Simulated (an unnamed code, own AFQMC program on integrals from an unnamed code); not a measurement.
# SiC (quintet): AFQMC on the coupled-cluster ladder, cc-pVTZ, part 2 of 2

unnamed code, Gaussian basis, and an in-house AFQMC program on its integrals; all values are calculated; cc-pVTZ, frozen cores. Earlier steps stand in the parts before.

**9. CCSDT(Q) on UHF**

Contents of in.yaml:

```yaml
crystal:
  periodic: [false, false, false]
  atoms:
    - {symbol: Si, position_ang: [0.000000, 0.000000, 0.000000]}
    - {symbol: C, position_ang: [0.000000, 0.000000, 1.709998]}
basis:
  gaussian: {orbitals: cc-pVTZ}
magnetization: {spin_polarized: true, initial_magnetization: 4}
correlation: {method: ccsdt_q, electrons: outside_noble_gas}
```

Command:

```console
> dft run in.yaml --threads 1 --pin off --events-out ev --progress --plain --max-ram 15360MiB --backend cuda --devices 0, --max-vram 18GiB
```

The log of the run, cut to the lines that bear on the results:

```text
Functional definition: HF
  name "HF"
  cite "Fock, Z. Phys. 61, 126 (1930) doi:10.1007/BF01340294"
  parent pbe
[...]
745 factors; integrals over basis functions are off by at most 2.0e-7 eV
[...]
mean field -8886.96274675 eV, -326.5898571433 hartree, gradient 2.7e-6 eV, S^2 6.024266; 7 other end points of the search recorded, 0 dependent functions left out
determinant -8886.96274675 eV, -326.5898571433 hartree, with singles and doubles -8891.81170317 eV, -326.7680530050 hartree
determinant -8884.64415828 eV, -326.5046505888 hartree, with singles and doubles -8889.47608203 eV, -326.6822205113 hartree
determinant -8884.44741175 eV, -326.4974202870 hartree, with singles and doubles -8889.51986156 eV, -326.6838293793 hartree
determinant -8883.88441153 eV, -326.4767304106 hartree, with singles and doubles -8888.74293829 eV, -326.6552779757 hartree
6 core orbitals not correlated: weight in the atoms' cores, before any rotation towards them, 1.000 or more for the frozen orbitals, at most 0.000 for the correlated occupied ones
reference -8886.96274675 eV, -326.5898571433 hartree; 6, 2 occupied and 52, 56 virtual orbitals, 745 factors
second order -3.88766296 eV of doubles, -0.00000000 eV of singles
cycle   1  -4.44844753 eV  change   -5.6e-1 eV  update   8.6e-2
[...]
cycle  18  -5.10193957 eV  change   -7.3e-7 eV  update   5.7e-7
perturbative correction -0.01313096 eV, -0.0004825538 hartree
Total energy: -8892.07781727 eV, -326.7778325179 hartree
```

Wall time 16 s (1 × NVIDIA H100 80GB HBM3 with 1 thread of AMD EPYC 7R13 (Zen 3), shared host); peak host memory 1.6 GiB.

From the report: ⟨S²⟩ of the determinant 6.024 (pure quintet: 6.00); correlation -5.1151 eV; T1 0.059; largest double amplitude 0.12.

**10. CCSD(T) on UHF**

Contents of in.yaml:

```yaml
crystal:
  periodic: [false, false, false]
  atoms:
    - {symbol: Si, position_ang: [0.000000, 0.000000, 0.000000]}
    - {symbol: C, position_ang: [0.000000, 0.000000, 1.709998]}
basis:
  gaussian: {orbitals: def2-TZVPP}
magnetization: {spin_polarized: true, initial_magnetization: 4}
correlation: {method: ccsd_t, electrons: outside_noble_gas}
```

Same command.

The log of the run, cut to the lines that bear on the results:

```text
Functional definition: HF
  name "HF"
  cite "Fock, Z. Phys. 61, 126 (1930) doi:10.1007/BF01340294"
  parent pbe
[...]
445 factors; integrals over basis functions are off by at most 1.3e-3 eV
[...]
mean field -8886.89882209 eV, -326.5875079556 hartree, gradient 2.8e-6 eV, S^2 6.025154; 7 other end points of the search recorded, 0 dependent functions left out
determinant -8886.89882209 eV, -326.5875079556 hartree, with singles and doubles -8891.73868419 eV, -326.7653696069 hartree
determinant -8884.59692943 eV, -326.5029149606 hartree, with singles and doubles -8889.41471654 eV, -326.6799653711 hartree
determinant -8884.40419840 eV, -326.4958322256 hartree, with singles and doubles -8889.45723365 eV, -326.6815278460 hartree
determinant -8883.85146802 eV, -326.4755197589 hartree, with singles and doubles -8888.69864703 eV, -326.6536503020 hartree
6 core orbitals not correlated: weight in the atoms' cores, before any rotation towards them, 1.000 or more for the frozen orbitals, at most 0.000 for the correlated occupied ones
reference -8886.89882209 eV, -326.5875079556 hartree; 6, 2 occupied and 61, 65 virtual orbitals, 445 factors
second order -3.87417638 eV of doubles, -0.00000000 eV of singles
cycle   1  -4.77948330 eV  change   -3.5e-1 eV  update   2.5e-2
[...]
cycle  11  -4.82087253 eV  change   -1.3e-6 eV  update   3.6e-6
perturbative correction -0.22258242 eV, -0.0081797531 hartree
Total energy: -8891.94227704 eV, -326.7728515064 hartree
```

It took 14 s on 1 × NVIDIA H100 80GB HBM3 with 1 thread of AMD EPYC 7R13 (Zen 3), shared host; peak host memory 1.6 GiB.

From the report: ⟨S²⟩ of the determinant 6.025 (pure quintet: 6.00); correlation -5.0435 eV; T1 0.051; largest double amplitude 0.08.

**11. CCSD(T) on UHF**

in.yaml: that of step 10 with these lines changed.

```diff
@@ -6,3 +6,3 @@
 basis:
-  gaussian: {orbitals: def2-TZVPP}
+  gaussian: {orbitals: "def2-QZVPP.json"}
 magnetization: {spin_polarized: true, initial_magnetization: 4}
```

Launched as before.

The log of the run, cut to the lines that bear on the results:

```text
Functional definition: HF
  name "HF"
  cite "Fock, Z. Phys. 61, 126 (1930) doi:10.1007/BF01340294"
  parent pbe
[...]
760 factors; integrals over basis functions are off by at most 9.5e-4 eV
[...]
mean field -8887.17072448 eV, -326.5975001839 hartree, gradient 5.3e-6 eV, S^2 6.025995; 7 other end points of the search recorded, 0 dependent functions left out
determinant -8887.17072448 eV, -326.5975001839 hartree, with singles and doubles -8892.32036091 eV, -326.7867458323 hartree
determinant -8884.87738644 eV, -326.5132215655 hartree, with singles and doubles -8889.99461090 eV, -326.7012760957 hartree
determinant -8884.71881122 eV, -326.5073940335 hartree, with singles and doubles -8889.95767948 eV, -326.6999188910 hartree
determinant -8884.14323731 eV, -326.4862420825 hartree, with singles and doubles -8889.30581921 eV, -326.6759634681 hartree
6 core orbitals not correlated: weight in the atoms' cores, before any rotation towards them, 1.000 or more for the frozen orbitals, at most 0.000 for the correlated occupied ones
reference -8887.17072448 eV, -326.5975001839 hartree; 6, 2 occupied and 115, 119 virtual orbitals, 760 factors
second order -4.18659060 eV of doubles, -0.00000000 eV of singles
cycle   1  -5.00756685 eV  change   -4.8e-1 eV  update   2.9e-2
[...]
cycle  11  -5.05895267 eV  change   -2.2e-6 eV  update   5.5e-6
perturbative correction -0.25160544 eV, -0.0092463293 hartree
Total energy: -8892.48128258 eV, -326.7926595947 hartree
```

Wall time 14 s (1 × NVIDIA H100 80GB HBM3 with 1 thread of AMD EPYC 7R13 (Zen 3), shared host); peak host memory 1.6 GiB.

From the report: ⟨S²⟩ of the determinant 6.026 (pure quintet: 6.00); correlation -5.3106 eV; T1 0.051; largest double amplitude 0.07.

**12. Phaseless AFQMC, CISD trial on UHF**

It reads the integrals that the CCSD(T) run on this determinant wrote.

Command:

```console
> afqmc ham --method phaseless --trial cisd --walkers 2800 --populations 20 --least-time 60 --time-step 0.005 --steps-per-block 50 --equilibration-blocks 28 --max-blocks 4000 --target-error 0.00017 --factor-cut 1e-05 --start spin_pure --seed 9072 --release-times 0.24,0.51,0.99,1.62,2.4 --release-step 0.03 --release-every 3 --taylor-order 6
```

The log of the run:

```text
orbitals 58  electrons 6 2  factors 379 of 388
reference energy -326.58985658 Eh
CCSD correlation -0.17744258 Eh in 12 cycles, weight of the determinant in the CISD state 0.8534
energy of the start -326.766658 Eh
 block  time / (1/Eh)  mean weight  energy / Eh
     1     0.250  1.0000  -326.766330
     2     0.500  1.0002  -326.767975
     3     0.750  0.9998  -326.769644
     4     1.000  1.0000  -326.771018
     5     1.250  0.9996  -326.772121
     6     1.500  1.0001  -326.772842
     7     1.750  1.0001  -326.773431
     8     2.000  1.0000  -326.773602
     9     2.250  0.9999  -326.774375
    10     2.500  0.9999  -326.775001
    11     2.750  0.9999  -326.775031
    12     3.000  1.0001  -326.774953
    13     3.250  1.0000  -326.775364
    14     3.500  1.0000  -326.775580
    15     3.750  1.0004  -326.775838
    16     4.000  0.9998  -326.775800
    17     4.250  1.0000  -326.775904
    18     4.500  1.0000  -326.775942
    19     4.750  1.0000  -326.776319
    20     5.000  1.0001  -326.776503
    21     5.250  1.0003  -326.776367
    22     5.500  1.0000  -326.775664
    23     5.750  1.0003  -326.776295
    24     6.000  0.9998  -326.776778
    25     6.250  1.0000  -326.776517
    26     6.500  1.0001  -326.776747
    27     6.750  1.0003  -326.776843
    28     7.000  0.9996  -326.777040
    29     7.250  1.0003  -326.777447
    30     7.500  1.0000  -326.776830
    31     7.750  1.0003  -326.777302
    32     8.000  0.9999  -326.776493
    33     8.250  0.9999  -326.776868
    34     8.500  0.9999  -326.776692
    35     8.750  1.0000  -326.776119
    36     9.000  0.9999  -326.776110
    37     9.250  1.0000  -326.776017
    38     9.500  0.9997  -326.776853
    39     9.750  1.0000  -326.777267
    40    10.000  0.9999  -326.777315
    41    10.250  0.9999  -326.777118
    42    10.500  0.9999  -326.776273
    43    10.750  0.9999  -326.776997
    44    11.000  1.0001  -326.777807
    45    11.250  0.9997  -326.777441
    46    11.500  1.0000  -326.777040
    47    11.750  0.9998  -326.777060
    48    12.000  1.0002  -326.776844
    49    12.250  1.0002  -326.776713
    50    12.500  0.9998  -326.776443
    51    12.750  0.9999  -326.776533
    52    13.000  1.0001  -326.775477
    53    13.250  0.9999  -326.776493
    54    13.500  1.0000  -326.776671
    55    13.750  1.0001  -326.776567
    56    14.000  1.0000  -326.776090
    57    14.250  0.9997  -326.776495
    58    14.500  1.0000  -326.776842
    59    14.750  0.9999  -326.776768
    60    15.000  1.0002  -326.776385
    61    15.250  0.9993  -326.776792
    62    15.500  1.0002  -326.776270
    63    15.750  0.9999  -326.775989
    64    16.000  1.0001  -326.776830
    65    16.250  0.9999  -326.776776
    66    16.500  1.0000  -326.775784
    67    16.750  1.0000  -326.776781
    68    17.000  1.0003  -326.777560
    69    17.250  1.0000  -326.777744
    70    17.500  1.0001  -326.777232
    71    17.750  0.9998  -326.777055
    72    18.000  0.9998  -326.776768
    73    18.250  1.0002  -326.776461
    74    18.500  0.9996  -326.776761
    75    18.750  0.9998  -326.776934
    76    19.000  0.9998  -326.777028
    77    19.250  1.0002  -326.776813
    78    19.500  1.0000  -326.776567
error from the spread of 20 populations
released: time / (1/Eh)  energy / Eh  error  mean overlap
  0.24  -326.777049  0.000153  0.9954
  0.51  -326.777091  0.000121  0.9957
  0.99  -326.777324  0.000104  0.9967
  1.62  -326.777400  0.000129  0.9978
  2.40  -326.777537  0.000138  0.9936
energy -326.776750 +/- 0.000167 Eh
```

Hardware: 1 × NVIDIA H100 80GB HBM3 with 2 threads of AMD EPYC 7R13 (Zen 3), shared host.

Energy -8892.0484 ± 0.0045 eV. Caveats: constraint bias not in the error.

**13. All levels side by side**

On the UHF determinant, counted from CCSDT(Q) (a yardstick, not exact):

| level | energy (eV) | from CCSDT(Q) (kJ/mol) | statistical error (kJ/mol) |
| --- | --- | --- | --- |
| HF | -8886.9627 | +493.5 |  |
| MP2 | -8890.8504 | +118.4 |  |
| CCSD | -8891.7912 | +27.7 |  |
| CCSD(T) | -8892.0137 | +6.2 |  |
| CCSDT(Q) | -8892.0778 | 0.0 |  |
| Phaseless AFQMC, CISD trial, step 0.005, 2800 walkers | -8892.0484 | +2.8 | 0.4 |

The functionals' totals stand on their own zeros and serve differences with other points: PBE -8900.938 eV; r2SCAN -8905.099 eV; PBE0 -8901.780 eV; B3LYP -8906.861 eV; wB97M-V -8905.497 eV; B2PLYP -8902.166 eV.

**14. Outcome**

This closing draws on all 2 parts.

| quantity | value |
| --- | --- |
| CCSD(T) on UHF from CCSDT(Q) | +6.2 kJ/mol |
| Phaseless AFQMC, CISD trial on UHF from CCSDT(Q) | +2.8 ± 0.4 kJ/mol |

On UHF the phaseless walk with the CISD trial lies +2.8 kJ/mol from CCSDT(Q), 6 times its error bar. Error bars are statistical and leave out the constraint, the time step and what remains of the start.
